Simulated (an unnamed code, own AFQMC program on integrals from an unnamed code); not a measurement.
# C2H (doublet): quantum Monte Carlo beside coupled cluster as a free ligand, def2-TZVP, part 2 of 2

unnamed code, Gaussian basis, and an in-house AFQMC program on its integrals; all values are calculated; def2-TZVP, frozen cores. Earlier steps stand in the parts before.

## Step 9: CCSDT(Q) on UHF

Input file in.yaml:

```yaml
crystal:
  periodic: [false, false, false]
  atoms:
    - {symbol: C, position_ang: [-1.252344, -1.353001, -0.254538]}
    - {symbol: C, position_ang: [-0.436932, -0.471141, -0.091086]}
    - {symbol: H, position_ang: [-1.976344, -2.135928, -0.399867]}
basis:
  gaussian: {orbitals: def2-TZVP}
magnetization: {spin_polarized: true, initial_magnetization: 1}
correlation: {method: ccsdt_q, electrons: outside_noble_gas}
```

Run with:

```console
$ dft run in.yaml --threads 1 --pin off --events-out ev --progress --plain --max-ram 16896MiB --backend cuda --devices 0, --max-vram 18GiB
```

What it wrote, shortened:

```text
Functional definition: HF
  name "HF"
  cite "Fock, Z. Phys. 61, 126 (1930) doi:10.1007/BF01340294"
  parent pbe
[...]
820 factors; integrals over basis functions are off by at most 1.9e-7 eV
[...]
mean field -2072.94644331 eV, -76.1793766980 hartree, gradient 1.8e-6 eV, S^2 1.149325; 7 other end points of the search recorded, 0 dependent functions left out
determinant -2072.94644331 eV, -76.1793766980 hartree, with singles and doubles -2080.37667350 eV, -76.4524326212 hartree
determinant -2072.53675821 eV, -76.1643210484 hartree, with singles and doubles -2079.89723814 eV, -76.4348136965 hartree
determinant -2072.53672309 eV, -76.1643197577 hartree, with singles and doubles -2079.89731835 eV, -76.4348166442 hartree
determinant -2072.52928393 eV, -76.1640463735 hartree, with singles and doubles -2079.86257710 eV, -76.4335399270 hartree
[...]
determinant -2072.53672309 eV, -76.1643197577 hartree, with singles and doubles -2079.78272300 eV, -76.4306053429 hartree
determinant -2072.52928393 eV, -76.1640463735 hartree, with singles and doubles -2079.78593983 eV, -76.4307235591 hartree
determinant -2072.43136887 eV, -76.1604480616 hartree, with singles and doubles -2080.34994129 eV, -76.4514502305 hartree
determinant -2072.43132635 eV, -76.1604464989 hartree, with singles and doubles -2080.34995189 eV, -76.4514506200 hartree
2 core orbitals not correlated: weight in the atoms' cores, before any rotation towards them, 1.000 or more for the frozen orbitals, at most 0.000 for the correlated occupied ones
reference -2072.94644331 eV, -76.1793766980 hartree; 5, 4 occupied and 61, 62 virtual orbitals, 820 factors
second order -6.45265845 eV of doubles, -0.00000000 eV of singles
cycle   1  -6.72471442 eV  change   -2.7e-1 eV  update   1.1e-1
[...]
cycle  25  -7.85890681 eV  change    3.7e-7 eV  update   2.0e-7
perturbative correction -0.03286999 eV, -0.0012079498 hartree
Total energy: -2080.83822011 eV, -76.4693941461 hartree
```

It took 8 s on 1 × NVIDIA H100 80GB HBM3 with 1 thread of AMD EPYC 7R13 (Zen 3), shared host; peak host memory 0.88 GiB.

From the report: ⟨S²⟩ of the determinant 1.149 (pure doublet: 0.75); correlation -7.8918 eV; T1 0.071; largest double amplitude 0.09.

## Step 10: Phaseless AFQMC, CISD trial on UHF

It reads the integrals that the CCSD(T) run on this determinant wrote.

Run with:

```console
$ afqmc ham --method phaseless --trial cisd --walkers 3900 --populations 20 --least-time 60 --time-step 0.005 --steps-per-block 50 --equilibration-blocks 28 --max-blocks 4000 --target-error 0.00011 --factor-cut 1e-05 --start spin_pure --seed 4678 --release-times 0.24,0.5,1,1.5 --release-step 0.02 --release-every 3 --taylor-order 6
```

What it wrote:

```text
orbitals 66  electrons 5 4  factors 442 of 442
reference energy -76.17937657 Eh
CCSD correlation -0.27265925 Eh in 13 cycles, weight of the determinant in the CISD state 0.8136
energy of the start -76.427713 Eh
 block  time / (1/Eh)  mean weight  energy / Eh
     1     0.250  1.0001  -76.441349
     2     0.500  0.9999  -76.450829
     3     0.750  0.9996  -76.456499
     4     1.000  1.0002  -76.460133
     5     1.250  1.0000  -76.463180
     6     1.500  0.9998  -76.463629
     7     1.750  1.0003  -76.465534
     8     2.000  0.9997  -76.466438
     9     2.250  0.9998  -76.466936
    10     2.500  0.9997  -76.468345
    13     3.250  1.0000  -76.471259
    16     4.000  0.9998  -76.470681
    19     4.750  1.0000  -76.468244
    22     5.500  0.9999  -76.468140
    25     6.250  0.9998  -76.469694
    28     7.000  0.9998  -76.468690
    31     7.750  1.0001  -76.469565
    34     8.500  1.0002  -76.470399
    37     9.250  1.0004  -76.467997
    40    10.000  1.0000  -76.466899
    43    10.750  0.9997  -76.467485
    46    11.500  0.9998  -76.467795
    49    12.250  1.0001  -76.470341
    52    13.000  1.0004  -76.469692
    55    13.750  0.9997  -76.468554
    58    14.500  0.9998  -76.467501
    61    15.250  1.0000  -76.468606
    64    16.000  1.0007  -76.467932
    67    16.750  1.0001  -76.469660
    70    17.500  1.0002  -76.465712
    73    18.250  0.9999  -76.467523
    76    19.000  1.0000  -76.468161
    79    19.750  0.9996  -76.468458
    82    20.500  1.0005  -76.469204
    85    21.250  1.0001  -76.470080
    88    22.000  1.0005  -76.467995
    91    22.750  1.0000  -76.467813
    94    23.500  0.9998  -76.466735
    97    24.250  0.9995  -76.467257
   100    25.000  1.0000  -76.467338
   103    25.750  1.0002  -76.466074
   106    26.500  0.9997  -76.467951
   109    27.250  1.0003  -76.469955
   112    28.000  1.0002  -76.466647
   115    28.750  1.0002  -76.467755
   118    29.500  1.0009  -76.465837
   121    30.250  0.9993  -76.468052
   124    31.000  1.0002  -76.467926
   127    31.750  1.0000  -76.466546
   130    32.500  1.0002  -76.467655
   133    33.250  0.9998  -76.468791
   136    34.000  0.9997  -76.470891
   139    34.750  1.0002  -76.469367
   142    35.500  0.9998  -76.469563
   145    36.250  0.9998  -76.466902
   148    37.000  0.9999  -76.467248
   151    37.750  1.0002  -76.468522
error from the spread of 20 populations
released: time / (1/Eh)  energy / Eh  error  mean overlap
  0.24  -76.468610  0.000156  0.9990
  0.50  -76.468745  0.000140  0.9993
  1.00  -76.468855  0.000177  1.0011
  1.50  -76.469228  0.000144  0.9985
energy -76.468114 +/- 0.000166 Eh
```

Hardware: 1 × NVIDIA H100 80GB HBM3 with 2 threads of AMD EPYC 7R13 (Zen 3), shared host.

Energy -2080.8034 ± 0.0045 eV. Caveats: constraint bias not in the error; error above the target.

## Step 11: Phaseless AFQMC, single-determinant trial on UHF

It reads the integrals that the CCSD(T) run on this determinant wrote.

Run with:

```console
$ afqmc ham --method phaseless --trial hf --walkers 3900 --populations 20 --least-time 40 --time-step 0.005 --steps-per-block 20 --equilibration-blocks 112 --max-blocks 4000 --target-error 0.00054 --factor-cut 1e-05 --start spin_pure --seed 1059 --taylor-order 6
```

What it wrote:

```text
orbitals 66  electrons 5 4  factors 442 of 442
reference energy -76.17937657 Eh
CCSD correlation -0.27265925 Eh in 13 cycles, weight of the determinant in the CISD state 0.8136
energy of the start -76.192547 Eh
 block  time / (1/Eh)  mean weight  energy / Eh
     1     0.100  1.0015  -76.266015
     2     0.200  1.0019  -76.315785
     3     0.300  1.0018  -76.351900
     4     0.400  1.0018  -76.377555
     5     0.500  1.0017  -76.395141
     6     0.600  1.0012  -76.411287
     7     0.700  1.0011  -76.422113
     8     0.800  1.0004  -76.428405
     9     0.900  1.0004  -76.438002
    10     1.000  1.0009  -76.441742
    15     1.500  1.0004  -76.452842
    29     2.900  0.9998  -76.465432
    43     4.300  1.0003  -76.471735
    57     5.700  1.0001  -76.459582
    71     7.100  1.0001  -76.469556
    85     8.500  1.0000  -76.470612
    99     9.900  1.0006  -76.473799
   113    11.300  0.9999  -76.468987
   127    12.700  0.9996  -76.471857
   141    14.100  1.0001  -76.462374
   155    15.500  0.9999  -76.458716
   169    16.900  0.9997  -76.474062
   183    18.300  0.9996  -76.459935
   197    19.700  1.0001  -76.474067
   211    21.100  0.9999  -76.472576
   225    22.500  1.0001  -76.470592
   239    23.900  1.0009  -76.467409
   253    25.300  1.0002  -76.471277
   267    26.700  1.0002  -76.467798
   281    28.100  1.0000  -76.471760
   295    29.500  0.9999  -76.472228
   309    30.900  0.9995  -76.462692
   323    32.300  1.0001  -76.475287
   337    33.700  0.9998  -76.474753
   351    35.100  1.0000  -76.467570
   365    36.500  1.0001  -76.467610
   379    37.900  1.0002  -76.467739
   393    39.300  1.0004  -76.472437
   407    40.700  1.0001  -76.463507
   421    42.100  1.0006  -76.467236
   435    43.500  1.0002  -76.460484
   449    44.900  0.9997  -76.465579
   463    46.300  0.9998  -76.466860
   477    47.700  1.0002  -76.464837
   491    49.100  1.0001  -76.470197
   505    50.500  1.0001  -76.468044
   519    51.900  1.0003  -76.474396
   533    53.300  1.0004  -76.468658
   547    54.700  1.0003  -76.471294
   561    56.100  1.0002  -76.475285
   575    57.500  0.9997  -76.474091
error from the spread of 20 populations
energy -76.467780 +/- 0.000517 Eh
```

Energy -2080.7943 ± 0.0141 eV. Caveats: constraint bias not in the error.

## Step 12: Free-projection AFQMC, CISD trial on UHF

It reads the integrals that the CCSD(T) run on this determinant wrote.

Run with:

```console
$ afqmc ham --method free --trial cisd --walkers 3900 --time-step 0.03 --max-blocks 4000 --target-error 0.00022 --factor-cut 1e-05 --seed 5362 --times 0,0.3,0.6,1.2,1.8,2.4,3.6,4.8,6 --taylor-order 8
```

What it wrote:

```text
orbitals 66  electrons 5 4  factors 442 of 442
reference energy -76.17937657 Eh
CCSD correlation -0.27265925 Eh in 13 cycles, weight of the determinant in the CISD state 0.8136
repeat  energy at the last time / Eh  error
    10  -76.467840  0.001266
    20  -76.468226  0.000938
    30  -76.467967  0.000710
    40  -76.468657  0.000643
time / (1/Eh)  energy / Eh  error  mean overlap
  0.00  -76.452085  0.000061  1.2292
  0.30  -76.462722  0.000071  1.2263
  0.60  -76.465815  0.000074  1.2273
  1.20  -76.467924  0.000111  1.2303
  1.80  -76.468473  0.000139  1.2371
  2.40  -76.468983  0.000154  1.2397
  3.60  -76.469660  0.000335  1.2481
  4.80  -76.469409  0.000387  1.2651
  6.00  -76.468656  0.000627  1.2967
energy -76.468656 +/- 0.000627 Eh
```

Energy -2080.8181 ± 0.0171 eV. Caveats: remainder of the start not in the error; start is not spin pure; error above the target.

## Step 13: All levels side by side

On the UHF determinant, counted from CCSDT(Q) (a yardstick, not exact):

```
                                                              level  energy (eV)  from CCSDT(Q) (kcal/mol)  statistical error (kcal/mol)
                                                                 HF   -2072.9464                   +181.99                                       
                                                                MP2   -2079.3991                    +33.19                                       
                                                               CCSD   -2080.3659                    +10.89                                       
                                                            CCSD(T)   -2080.7626                     +1.74                                       
                                                           CCSDT(Q)   -2080.8382                      0.00                                       
              Phaseless AFQMC, CISD trial, step 0.005, 3900 walkers   -2080.8034                     +0.80                          0.10
Phaseless AFQMC, single-determinant trial, step 0.005, 3900 walkers   -2080.7943                     +1.01                          0.32
         Free-projection AFQMC, CISD trial, step 0.03, 3900 walkers   -2080.8181                     +0.46                          0.39
```

The functionals' totals stand on their own zeros and serve differences with other points: PBE -2082.553 eV; r2SCAN -2084.115 eV; PBE0 -2082.646 eV; B3LYP -2085.447 eV; wB97M-V -2084.483 eV; B2PLYP -2083.552 eV.

## Step 14: What came out

This closing draws on all 2 parts.

| quantity | value |
| --- | --- |
| CCSD(T) on UHF from CCSDT(Q) | +1.74 kcal/mol |
| Phaseless AFQMC, CISD trial on UHF from CCSDT(Q) | +0.80 ± 0.10 kcal/mol |
| Phaseless AFQMC, single-determinant trial on UHF from CCSDT(Q) | +1.01 ± 0.32 kcal/mol |
| Free-projection AFQMC, CISD trial on UHF from CCSDT(Q) | +0.46 ± 0.39 kcal/mol |

What this shows: On UHF the phaseless walk with the CISD trial lies +0.80 kcal/mol from CCSDT(Q), 8 times its error bar. Free projection has no constraint; at the last time it gives +0.46 ± 0.39 kcal/mol, and from a start that isn't spin pure other spins can mix in. Error bars are statistical and leave out the constraint, the time step and what remains of the start.
